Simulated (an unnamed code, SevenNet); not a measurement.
**Zinc-blende GaSb, formation enthalpy**

Reference value: -0.22 eV/atom (measured, 298 K, not corrected to a static lattice; as tabulated in Zhang et al. (2018), doi:10.1038/s41524-018-0065-z).

```tsv
level (code)	value (eV/atom)	difference (eV/atom)
SevenNet-0 (SevenNet)	-0.138	+0.082
LDA (unnamed code)	-0.126	+0.094
PBE (unnamed code)	-0.165	+0.055
rVV10 (unnamed code)	-0.145	+0.075
HSE06 (unnamed code)	-0.248	-0.028
```

Nearest, and too close to rank with a margin of 0.030 eV/atom (twice that across the reference) picked here for doubts on the reference and the settings, and for temperature and zero-point motion: HSE06 (-0.028 eV/atom), PBE (+0.055 eV/atom), rVV10 (+0.075 eV/atom), SevenNet-0 (+0.082 eV/atom). LDA (+0.094 eV/atom) has the largest difference, but lies within the 0.030 eV/atom margin of SevenNet-0 and rVV10, so it can't be ranked last. Of these only HSE06 lands within 0.05 eV/atom.

The reference has no zero-point or thermal correction, while the calculations are for a static lattice, so the differences are not the levels' errors alone.  Density-functional levels without +SOC have no spin–orbit coupling, which shifts binding energies of heavy elements. The formation enthalpy is taken against α-Ga and A7 Sb, which have no gap. Hybrids on such elements are sensitive to the k mesh and can open a false gap, so the HSE06 value may carry an error from these references. Each level is taken at its own relaxed cell. The unnamed code's density-functional and Hartree–Fock values are scalar-relativistic unless marked +SOC, with PAW data made under PBE.

Machine-learned potentials (SevenNet-0) are trained on DFT data, which may include these solids.

Differences are worked out from the printed values.

The unnamed code is an electronic-structure program.
